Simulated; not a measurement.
In HSE06 in a plane-wave PAW code, CsBr in the CsCl type structure (Pm-3m) relaxes to a = 4.358 Å. Cs has 8 nearest neighbours from 3.77 Å (cubic); Br has 8 nearest neighbours from 3.77 Å (cubic).

It is gapped at this level: 5.50 eV (smallest direct gap 5.51 eV). The valence maximum lies at M and the conduction minimum at Γ.

The bulk modulus is 131 kbar. Bader charges are Cs +0.84, Br -0.84 e.

Measured, for comparison: gap (eV) 7.30 [temperature not stated; as given in arXiv:cond-mat/9809176] against 5.50 (no spin–orbit coupling). The calculation is for a static lattice.

The cell was relaxed with HSE06 under the symmetry of its start. The hybrid was solved on a coarse mesh, the path and, where they were found, the r²SCAN edge points; its band edges are the extreme levels among these. Scalar-relativistic: spin–orbit coupling is off unless named, which matters more the heavier the elements.

Potentials: the later of the program's two PAW sets.
